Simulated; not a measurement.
**SbI3: one molecule under many settings**

Aim: run SbI3 under a spread of inputs, and see what each costs and gives.

Computed with an electronic-structure code, Gaussian basis. Level: the settings change from run to run.

### Step 1. The relaxed structure

The geometry comes from an earlier relaxation with PBE-D4/def2-SVP; it is a stationary point. Sb, I take a core potential in def2 sets; no spin-orbit term is included.

4 atoms, charge 0, spin multiplicity 1.

Atoms are counted from 1 here; the program's logs count them from 0.

Bond lengths: Sb1–I2 2.765 Å, Sb1–I3 2.765 Å, Sb1–I4 2.765 Å. Angles: I2–Sb1–I3 100.6°, I2–Sb1–I4 100.6°, I3–Sb1–I4 100.6°.

Coordinates:

```mol
I3Sb
  3D, bonds by distance, orders not assigned

  4  3  0  0  0  0  0  0  0  0999 V2000
   -0.0041    0.0051    0.9511 Sb  0  0
    2.4583   -0.0312   -0.3061 I   0  0
   -1.2015    2.1408   -0.3338 I   0  0
   -1.2526   -2.1147   -0.3112 I   0  0
  1  2  8  0
  1  3  8  0
  1  4  8  0
M  END
```

### Step 2. SPW92/def2-TZVPP

Options: the search for lower states set to light.

The input, in.yaml:

```yaml
crystal:
  periodic: [false, false, false]
  atoms:
    - {symbol: Sb, position_ang: [-0.004148, 0.005133, 0.951070]}
    - {symbol: I, position_ang: [2.458316, -0.031202, -0.306099]}
    - {symbol: I, position_ang: [-1.201530, 2.140764, -0.333760]}
    - {symbol: I, position_ang: [-1.252648, -2.114696, -0.311220]}
basis:
  gaussian: {orbitals: def2-TZVPP}
hamiltonian: {xc: {name: SPW92}}
scf: {lower_state_search: light}
```

Started as:

```bash
$ dft run in.yaml --threads 4 --pin off --events-out ev --progress --plain --max-ram 3916MiB
```

Log:

```text
Functional definition: SPW92
  name "SPW92"
  cite "Dirac, Proc. Camb. Phil. Soc. 26, 376 (1930) doi:10.1017/S0305004100016108"
  cite "Slater, Phys. Rev. 81, 385 (1951) doi:10.1103/PhysRev.81.385"
  cite "Perdew & Wang, Phys. Rev. B 45, 13244 (1992) doi:10.1103/PhysRevB.45.13244"
  exchange = slater_x
  correlation = pw_c
1484 factors; their error is unknown
mean field evaluation 1: about -30800.3558 eV, gradient 1.6e1 eV
mean field evaluation 2: about -30797.6969 eV, gradient 3.3e1 eV
mean field evaluation 4: about -30801.0503 eV, gradient 3.1e0 eV
mean field evaluation 8: about -30801.0667 eV, gradient 4.6e-2 eV
mean field evaluation 16: about -30801.0452 eV, gradient 5.0e-5 eV
mean field -30801.04522786 eV, -1131.9175344254 hartree, gradient 5.0e-5 eV, S^2 0.000000; 0 other end points of the search recorded, 0 dependent functions left out
reference -30801.04526167 eV, -1131.9175356680 hartree; 49, 49 occupied and 151, 151 virtual orbitals, 1484 factors
Total energy: -30801.04526167 eV, -1131.9175356680 hartree
```

It took 0.95 s on 4 threads of Intel Xeon at 2.60GHz, shared host.

### Step 3. wB97M-V/def2-mTZVP

Set apart from the defaults: multiplicity 3, the search for lower states set to off.

Changes to in.yaml since step 2:

```diff
@@ -8,4 +8,5 @@
 basis:
-  gaussian: {orbitals: def2-TZVPP}
-hamiltonian: {xc: {name: SPW92}}
-scf: {lower_state_search: light}
+  gaussian: {orbitals: def2-mTZVP}
+magnetization: {spin_polarized: true, initial_magnetization: 2}
+hamiltonian: {xc: {name: wB97M-V}}
+scf: {lower_state_search: off}
```

The command is unchanged.

Log, cut to the lines that bear on the results:

```text
Functional definition: wB97M-V
  name "wB97M-V"
  cite "Mardirossian & Head-Gordon, J. Chem. Phys. 144, 214110 (2016) doi:10.1063/1.4952647"
  cite "Becke, J. Chem. Phys. 107, 8554 (1997) doi:10.1063/1.475007"
  cite "Vydrov & Van Voorhis, J. Chem. Phys. 133, 244103 (2010) doi:10.1063/1.3521275"
  # Of w^i u^j: cxij and so on, Table III.
[...]
  gx(w, u) = 1 - cx + cx01*u + cx10*w
  gss(w, u) = css00 + css04*u^4 + css10*w + css20*w^2 + css43*w^4*u^3
  gos(w, u) = cos00 + cos10*w + (cos20 + cos21*u)*w^2 + (cos60 + cos61*u)*w^6
[...]
      + integral(e_c_pw_mod_opposite_spin*gos(b97_w_opposite, b97_u_opposite)) + vv10(b, c)
[...]
1414 factors; integrals over basis functions are off by at most 2.0e-4 eV
329 factors; integrals over basis functions are off by at most 2.3e-5 eV
[...]
mean field -30831.33523984 eV, -1133.0306718345 hartree, gradient 2.1e-6 eV, S^2 2.032248; 0 other end points of the search recorded, 0 dependent functions left out
reference -30831.33528199 eV, -1133.0306733834 hartree; 50, 48 occupied and 94, 96 virtual orbitals, 1414 factors
Total energy: -30831.33528199 eV, -1133.0306733834 hartree
Checks for a lower state left out: stability, starts, cluster_reference, orbital_swaps, neighbouring_geometries, increment
```

Wall time 13 s (4 threads of Intel Xeon at 2.60GHz, shared host); peak memory 0.85 GiB.

⟨S²⟩ 2.032.

### Step 4. PBE0/def2-TZVPP

Changes to in.yaml since step 3:

```diff
@@ -8,5 +8,4 @@
 basis:
-  gaussian: {orbitals: def2-mTZVP}
-magnetization: {spin_polarized: true, initial_magnetization: 2}
-hamiltonian: {xc: {name: wB97M-V}}
-scf: {lower_state_search: off}
+  gaussian: {orbitals: def2-TZVPP}
+hamiltonian: {xc: {name: PBE0}}
+output: {forces: true}
```

Same command.

Log, cut to the lines that bear on the results:

```text
Functional definition: PBE0
  name "PBE0"
  cite "Adamo & Barone, J. Chem. Phys. 110, 6158 (1999) doi:10.1063/1.478522"
  cite "Perdew, Burke & Ernzerhof, Phys. Rev. Lett. 77, 3865 (1996) doi:10.1103/PhysRevLett.77.3865"
  parent pbe
[...]
1695 factors; their error is unknown
[...]
mean field -30845.79388062 eV, -1133.5620170826 hartree, gradient 7.8e-6 eV, S^2 0.000000; 0 other end points of the search recorded, 0 dependent functions left out
[...]
reference -30845.79390768 eV, -1133.5620180772 hartree; 49, 49 occupied and 151, 151 virtual orbitals, 1695 factors
Total energy: -30845.79390768 eV, -1133.5620180772 hartree
Atom 0 at    -0.004148     0.005133     0.951070 Å, force     0.002132    -0.003133    -0.508830 eV/Å
Atom 1 at     2.458316    -0.031202    -0.306099 Å, force    -0.407957     0.005853     0.167771 eV/Å
Atom 2 at    -1.201530     2.140764    -0.333760 Å, force     0.198607    -0.354089     0.172282 eV/Å
Atom 3 at    -1.252648    -2.114696    -0.311220 Å, force     0.207218     0.351369     0.168777 eV/Å
Dipole moment:    -0.001447     0.001873     0.336163 e Å
```

Wall time 3.7 s (4 threads of Intel Xeon at 2.60GHz, shared host); peak memory 0.74 GiB.

Largest force 0.509 eV/Å, dipole 1.61 D.

### Step 5. wPBEh/def2-SVP

Set apart from the defaults: atoms shaken by 0.03 Å, high accuracy.

The input, in.yaml:

```yaml
crystal:
  periodic: [false, false, false]
  atoms:
    - {symbol: Sb, position_ang: [0.021101, 0.045309, 0.927073]}
    - {symbol: I, position_ang: [2.416879, -0.027591, -0.291190]}
    - {symbol: I, position_ang: [-1.202845, 2.121778, -0.263922]}
    - {symbol: I, position_ang: [-1.214791, -2.137851, -0.280436]}
basis:
  gaussian: {orbitals: def2-SVP}
hamiltonian: {xc: {name: wPBEh}}
accuracy: high
scf: {omitted_lower_state_checks: [starts]}
```

Launched as before.

Log, cut to the lines that bear on the results:

```text
Functional definition: wPBEh
  name "wPBEh"
  cite "Heyd, Scuseria & Ernzerhof, J. Chem. Phys. 118, 8207 (2003) doi:10.1063/1.1564060"
  cite "Krukau, Vydrov, Izmaylov & Scuseria, J. Chem. Phys. 125, 224106 (2006) doi:10.1063/1.2404663"
  cite "Heyd & Scuseria, J. Chem. Phys. 120, 7274 (2004) doi:10.1063/1.1668634"
  cite "Ernzerhof & Perdew, J. Chem. Phys. 109, 3313 (1998) doi:10.1063/1.476928"
  cite "Perdew, Burke & Ernzerhof, Phys. Rev. Lett. 77, 3865 (1996) doi:10.1103/PhysRevLett.77.3865"
  parent pbe
[...]
2563 factors; integrals over basis functions are off by at most 2.8e-9 eV
121 factors; integrals over basis functions are off by at most 6.1e-10 eV
[...]
mean field -30844.61822949 eV, -1133.5188127006 hartree, gradient 3.3e-8 eV, S^2 0.000000; 0 other end points of the search recorded, 0 dependent functions left out
reference -30844.61823205 eV, -1133.5188127948 hartree; 49, 49 occupied and 55, 55 virtual orbitals, 2563 factors
Total energy: -30844.61823205 eV, -1133.5188127948 hartree
Checks for a lower state left out: starts
```

It took 4.5 s on 4 threads of Intel Xeon at 2.60GHz, shared host; peak memory 0.64 GiB.

### Step 6. The runs in one table

| level | charge | multiplicity | geometry | functions | energy (eV) | time |
| --- | --- | --- | --- | --- | --- | --- |
| SPW92/def2-TZVPP | 0 | 1 | relaxed | 200 | -30801.045 | 0.95 s |
| wB97M-V/def2-mTZVP | 0 | 3 | relaxed | 144 | -30831.335 | 13 s |
| PBE0/def2-TZVPP | 0 | 1 | relaxed | 200 | -30845.794 | 3.7 s |
| wPBEh/def2-SVP | 0 | 1 | shaken | 104 | -30844.618 | 4.5 s |

### Step 7. Summary of results

| quantity | value |
| --- | --- |
| runs | 4 |
| quickest | SPW92/def2-TZVPP, 0.95 s |
| slowest | wB97M-V/def2-mTZVP, 13 s |
| spread of total energies, same state and geometry | 44.7 eV |

In words: Run time spans a factor of 13, from SPW92/def2-TZVPP to wB97M-V/def2-mTZVP. The jobs differ in tasks and options as well as level. Total energies at one charge and spin differ by 45 eV between levels, so only differences within one level mean anything. At the PBE-D4/def2-SVP geometry and in the same state, the sound runs without point charges leave forces up to 0.51 eV/Å (PBE0/def2-TZVPP).
